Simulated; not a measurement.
# HCl (singlet): correlated methods under varied settings at distance Cl1–H2 = 1.033 Å

Aim: run HCl (singlet) at one geometry under a spread of methods and options, and see what each costs and gives.

Computed with an electronic-structure code, Gaussian basis. Level: the settings change from run to run.

17 further runs of the same task are left out: 12 that didn't finish, 5 set aside as unsound or not needed.

### Step 1. The system

The geometry derives from a PBE0/def2-TZVP stationary point (not a proven minimum). One bond is set to the value named and the two fragments are kept rigid.

2 atoms, charge 0, spin multiplicity 1.

Atoms are counted from 1 here; the program's logs count them from 0.

Bond lengths: Cl1–H2 1.033 Å.

### Step 2. BCCD/cc-pVDZ

The input, in.yaml:

```yaml
crystal:
  periodic: [false, false, false]
  atoms:
    - {symbol: Cl, position_ang: [0.000000, 0.000000, 0.000000]}
    - {symbol: H, position_ang: [0.000000, 0.000000, 1.033000]}
basis:
  gaussian: {orbitals: cc-pVDZ}
magnetization: {spin_polarized: true, initial_magnetization: 0}
hamiltonian: {xc: {name: PBE0}}
correlation: {method: bccd, electrons: all}
```

Launch:

```sh
> dft run in.yaml --threads 1 --pin off --events-out ev --progress --plain --max-ram 2393MiB
```

Output:

```text
Functional definition: PBE0
  name "PBE0"
  cite "Adamo & Barone, J. Chem. Phys. 110, 6158 (1999) doi:10.1063/1.478522"
  cite "Perdew, Burke & Ernzerhof, Phys. Rev. Lett. 77, 3865 (1996) doi:10.1103/PhysRevLett.77.3865"
  parent pbe
  parameter a = 0.25
  parameter kappa = 0.804
  parameter beta = 0.06672455060314922
  exchange = (1 - a)*pbe_x(kappa = kappa, mu = beta*pi^2/3) + a*exact_x
  correlation = pbe_c(beta = beta)
238 factors; integrals over basis functions are off by at most 6.7e-4 eV
mean field evaluation 1: about -12532.9410 eV, gradient 6.4e0 eV
mean field evaluation 2: about -12533.0180 eV, gradient 6.3e0 eV
mean field evaluation 4: about -12533.2268 eV, gradient 8.8e-2 eV
mean field evaluation 8: about -12533.2274 eV, gradient 5.8e-3 eV
mean field -12533.22739982 eV, -460.5876116167 hartree, gradient 3.9e-7 eV, S^2 0.000000; 0 other end points of the search recorded, 0 dependent functions left out
reference -12517.89290204 eV, -460.0240792175 hartree; 9, 9 occupied and 14, 14 virtual orbitals, 238 factors
second order -4.13741471 eV of doubles, -0.06110187 eV of singles
cycle   1  -4.49337045 eV  change   -3.0e-1 eV  update   2.7e-2
cycle   2  -4.56385486 eV  change   -7.0e-2 eV  update   7.5e-3
cycle   3  -4.56736231 eV  change   -3.5e-3 eV  update   1.3e-3
cycle   4  -4.56735297 eV  change    9.3e-6 eV  update   2.5e-4
cycle   5  -4.56729605 eV  change    5.7e-5 eV  update   6.4e-5
cycle   6  -4.56730197 eV  change   -5.9e-6 eV  update   1.5e-5
Total energy: -12522.46020401 eV, -460.1919244690 hartree
```

Wall time 0.72 s (1 thread of Arm Neoverse V1, shared host).

From the report: ⟨S²⟩ of the determinant 0.000 (pure singlet: 0.00); correlation -4.5673 eV; largest double amplitude 0.04.

### Step 3. BCCD on RHF/def2-TZVP

The input, in.yaml:

```yaml
crystal:
  periodic: [false, false, false]
  atoms:
    - {symbol: Cl, position_ang: [0.000000, 0.000000, 0.000000]}
    - {symbol: H, position_ang: [0.000000, 0.000000, 1.033000]}
basis:
  gaussian: {orbitals: def2-TZVP}
magnetization: {spin_polarized: false}
correlation: {method: bccd, electrons: outside_noble_gas, diis_vectors: 12}
scf: {lower_state_search: light}
```

Launched as before.

Output (excerpt; [...] marks lines left out):

```text
Functional definition: HF
  name "HF"
  cite "Fock, Z. Phys. 61, 126 (1930) doi:10.1007/BF01340294"
  parent pbe
[...]
260 factors; integrals over basis functions are off by at most 1.6e-3 eV
[...]
mean field -12518.40031801 eV, -460.0427264104 hartree, gradient 9.5e-7 eV, S^2 0.000000; 0 other end points of the search recorded, 0 dependent functions left out
5 core orbitals not correlated: weight in the atoms' cores, before any rotation towards them, 1.000 or more for the frozen orbitals, at most 0.000 for the correlated occupied ones
reference -12518.40031801 eV, -460.0427264104 hartree; 4, 4 occupied and 34, 34 virtual orbitals, 260 factors
second order -5.27890722 eV of doubles, -0.00000000 eV of singles
cycle   1  -5.73133397 eV  change   -4.5e-1 eV  update   3.6e-2
[...]
cycle   7  -5.85499564 eV  change   -7.3e-6 eV  update   8.4e-6
Total energy: -12524.25531365 eV, -460.2578935315 hartree
```

It took 0.33 s on 1 thread of Arm Neoverse V1, shared host.

From the report: correlation -5.8550 eV; largest double amplitude 0.05.

### Step 4. CCSDT(Q)/B/cc-pVDZ

The input, in.yaml:

```yaml
crystal:
  periodic: [false, false, false]
  atoms:
    - {symbol: Cl, position_ang: [0.000000, 0.000000, 0.000000]}
    - {symbol: H, position_ang: [0.000000, 0.000000, 1.033000]}
basis:
  gaussian: {orbitals: cc-pVDZ}
magnetization: {spin_polarized: true, initial_magnetization: 0}
hamiltonian: {xc: {name: PBE}}
correlation: {method: ccsdt_q_b, electrons: outside_noble_gas}
scf: {lower_state_search: light}
output: {forces: true}
```

Same command.

Output (excerpt; [...] marks lines left out):

```text
Functional definition: PBE
  name "PBE"
  cite "Perdew, Burke & Ernzerhof, Phys. Rev. Lett. 77, 3865 (1996) doi:10.1103/PhysRevLett.77.3865"
  parent pbe
[...]
402 factors; integrals over basis functions are off by at most 1.5e-7 eV
[...]
mean field -12532.04892701 eV, -460.5443035396 hartree, gradient 6.4e-7 eV, S^2 0.000000; 0 other end points of the search recorded, 0 dependent functions left out
5 core orbitals not correlated: weight in the atoms' cores, before any rotation towards them, 1.000 or more for the frozen orbitals, at most 0.000 for the correlated occupied ones
reference -12517.84391923 eV, -460.0222791322 hartree; 4, 4 occupied and 14, 14 virtual orbitals, 402 factors
second order -3.95357022 eV of doubles, -0.03448744 eV of singles
cycle   1  -4.31109140 eV  change   -3.2e-1 eV  update   3.3e-2
[...]
cycle   9  -4.44703087 eV  change    4.1e-7 eV  update   4.8e-7
perturbative correction -0.00598182 eV, -0.0002198279 hartree
[...]
Total energy: -12522.29693192 eV, -460.1859243302 hartree
Atom 0 at     0.000000     0.000000     0.000000 Å, force    -0.000000     0.000000   -17.964715 eV/Å
Atom 1 at     0.000000     0.000000     1.033000 Å, force     0.000000     0.000000    17.964715 eV/Å
Dipole moment:    -0.000000    -0.000000     0.233201 e Å
```

It took 10 s on 1 thread of Arm Neoverse V1, shared host.

From the report: ⟨S²⟩ of the determinant 0.000 (pure singlet: 0.00); correlation -4.4530 eV; T1 0.005; largest double amplitude 0.04. The orbitals are Kohn-Sham ones, so correlation energy and T1 don't compare with those on Hartree-Fock orbitals.

### Step 5. CCSDT(Q)/B on UHF/def2-mTZVP

The input, in.yaml:

```yaml
crystal:
  periodic: [false, false, false]
  atoms:
    - {symbol: Cl, position_ang: [0.000000, 0.000000, 0.000000]}
    - {symbol: H, position_ang: [0.000000, 0.000000, 1.033000]}
basis:
  gaussian: {orbitals: def2-mTZVP}
magnetization: {spin_polarized: true, initial_magnetization: 0}
correlation: {method: ccsdt_q_b, electrons: all}
```

Launched as before.

Output (excerpt; [...] marks lines left out):

```text
Functional definition: HF
  name "HF"
  cite "Fock, Z. Phys. 61, 126 (1930) doi:10.1007/BF01340294"
  parent pbe
[...]
341 factors; integrals over basis functions are off by at most 1.5e-7 eV
[...]
mean field -12517.91604435 eV, -460.0249296818 hartree, gradient 9.7e-7 eV, S^2 0.000000; 0 other end points of the search recorded, 0 dependent functions left out
reference -12517.91604435 eV, -460.0249296818 hartree; 9, 9 occupied and 16, 16 virtual orbitals, 341 factors
second order -4.56301601 eV of doubles, -0.00000000 eV of singles
cycle   1  -4.85686769 eV  change   -2.9e-1 eV  update   3.4e-2
[...]
cycle   8  -5.00276679 eV  change   -1.2e-6 eV  update   1.8e-6
perturbative correction -0.00615181 eV, -0.0002260750 hartree
Total energy: -12522.92496296 eV, -460.2090040454 hartree
```

Run time: 12 s. Hardware: 1 thread of Arm Neoverse V1, shared host; peak memory 0.38 GiB.

From the report: ⟨S²⟩ of the determinant 0.000 (pure singlet: 0.00); correlation -5.0089 eV; T1 0.003; largest double amplitude 0.04.

### Step 6. CCSDT(Q)/B on RHF/cc-pVTZ-DK

The input, in.yaml:

```yaml
crystal:
  periodic: [false, false, false]
  atoms:
    - {symbol: Cl, position_ang: [0.000000, 0.000000, 0.000000]}
    - {symbol: H, position_ang: [0.000000, 0.000000, 1.033000]}
basis:
  gaussian: {orbitals: cc-pVTZ-DK}
magnetization: {spin_polarized: false}
correlation: {method: ccsdt_q_b, electrons: outside_noble_gas}
output: {forces: true}
```

Same command.

Output (excerpt; [...] marks lines left out):

```text
Functional definition: HF
  name "HF"
  cite "Fock, Z. Phys. 61, 126 (1930) doi:10.1007/BF01340294"
  parent pbe
[...]
517 factors; integrals over basis functions are off by at most 2.3e-7 eV
[...]
mean field -12556.95767571 eV, -461.4596831709 hartree, gradient 2.0e-6 eV, S^2 0.000000; 0 other end points of the search recorded, 0 dependent functions left out
5 core orbitals not correlated: weight in the atoms' cores, before any rotation towards them, 1.000 or more for the frozen orbitals, at most 0.000 for the correlated occupied ones
reference -12556.95767571 eV, -461.4596831709 hartree; 4, 4 occupied and 39, 39 virtual orbitals, 517 factors
second order -5.48886550 eV of doubles, -0.00000000 eV of singles
cycle   1  -5.90727925 eV  change   -4.2e-1 eV  update   4.8e-2
[...]
cycle  11  -6.23591795 eV  change   -1.6e-7 eV  update   1.3e-7
perturbative correction -0.00688741 eV, -0.0002531078 hartree
[...]
Total energy: -12563.20048107 eV, -461.6891020364 hartree
Relativity: scalar
Atom 0 at     0.000000     0.000000     0.000000 Å, force    -0.000000     0.000000   -16.285927 eV/Å
Atom 1 at     0.000000     0.000000     1.033000 Å, force     0.000000    -0.000000    16.285927 eV/Å
Dipole moment:    -0.000000     0.000000     0.200609 e Å
```

It took 70 s on 1 thread of Arm Neoverse V1, shared host; peak memory 1.1 GiB.

From the report: correlation -6.2428 eV; T1 0.005; largest double amplitude 0.04.

### Step 7. The runs in one table

Where basis and cores are those of an earlier FCI/cc-pVDZ run (-12522.3696 eV), and the state is the same kind, the miss against it is given.

```
                               level         correlated  functions  energy (eV)  from FCI (meV)    time
     BCCD/cc-pVDZ (on PBE0 orbitals)                all         23  -12522.4602                  0.72 s
               BCCD on RHF/def2-TZVP  outside noble gas         43  -12524.2553                  0.33 s
CCSDT(Q)/B/cc-pVDZ (on PBE orbitals)  outside noble gas         23  -12522.2969            72.7    10 s
        CCSDT(Q)/B on UHF/def2-mTZVP                all         25  -12522.9250                    12 s
        CCSDT(Q)/B on RHF/cc-pVTZ-DK  outside noble gas         48  -12563.2005                    70 s
```

### Step 8. Results

| quantity | value |
| --- | --- |
| runs | 5 |
| quickest | BCCD on RHF/def2-TZVP, 0.33 s |
| slowest | CCSDT(Q)/B on RHF/cc-pVTZ-DK, 70 s |

**Reading.** Total energies in different bases, with other cores or another treatment of relativity can't be set against each other. CCSDT(Q)/B on RHF/cc-pVTZ-DK took 212 times as long as BCCD on RHF/def2-TZVP; the jobs differ in more than the method. Cores frozen from Kohn-Sham orbitals shift the total energy.
